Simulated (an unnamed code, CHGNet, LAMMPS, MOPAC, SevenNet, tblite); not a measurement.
**Ladder of methods for the TO(Γ) frequency of zinc-blende GaAs**

Reference value: 271 cm⁻¹ (measured, temperature not stated, not corrected to a static lattice, our sources range from 268 to 271; as tabulated in Han and Bester (2011), arXiv:1107.0196).

Problem. What do BOP GaAs.bop.table, GFN2-xTB, PM7 semi-empirical Hartree-Fock (MOPAC), CHGNet 0.3.0, SevenNet-l3i5, LDA, PBE, PBE-D3(BJ), r²SCAN give, and how far is each from the reference?

Solution. 
| level (code) | value (cm⁻¹) | cell (Å³/atom) | difference (%) |
|---|---|---|---|
| BOP GaAs.bop.table (LAMMPS) | 306 | 22.71 | +12.9 |
| GFN2-xTB (tblite) | 166 | 27.62 | -39 |
| PM7 semi-empirical Hartree-Fock (MOPAC) | 299 | 22.42 | +10.3 |
| CHGNet 0.3.0 | 53 | 23.67 | -80 |
| SevenNet-l3i5 | 213 | 23.80 | -21 |
| LDA (unnamed code) | 269 | 21.99 | -0.7 |
| PBE (unnamed code) | 252 | 23.70 | -7.0 |
| PBE-D3(BJ) (unnamed code) | 263 | 22.85 | -3.0 |
| r²SCAN (unnamed code) | 265 | 22.75 | -2.2 |

Leaving aside BOP GaAs.bop.table (such potentials are often fitted to it), GFN2-xTB (imaginary modes in this run), CHGNet 0.3.0 (imaginary modes in this run): Once the reference is moved by up to 3.0 % (a margin picked here for doubts on the reference and the settings, and for temperature and zero-point motion) and values within 0.7 % count as equal, the nearest can be LDA (-0.7 %), r²SCAN (-2.2 %) or PBE-D3(BJ) (-3.0 %). Among them SevenNet-l3i5 (-21 %) misses by most.

The measured value isn't corrected to a static lattice, so vibrations enter the comparison.  GFN2-xTB, PM7 semi-empirical Hartree-Fock (MOPAC): the method was fitted mainly to molecules. GFN2-xTB, PM7 semi-empirical Hartree-Fock (MOPAC): the run uses a supercell at the zone centre in place of a k mesh. PBE-D3(BJ): the dispersion coefficients are held fixed in the derivatives. Each level is taken at its own relaxed cell. Cutoffs and k meshes differ between the levels. The unnamed code's density-functional and Hartree–Fock values are scalar-relativistic unless marked +SOC, with PAW data made under PBE.

Empirical potentials (BOP GaAs.bop.table) are fitted to chosen data: where that held the value shown, agreement is built in, and what lay outside the fit can be far off. Machine-learned potentials (CHGNet 0.3.0, SevenNet-l3i5) are trained on DFT data: a solid inside that data is no test of them.

Differences are worked out from the printed values.

The unnamed code is an electronic-structure program.
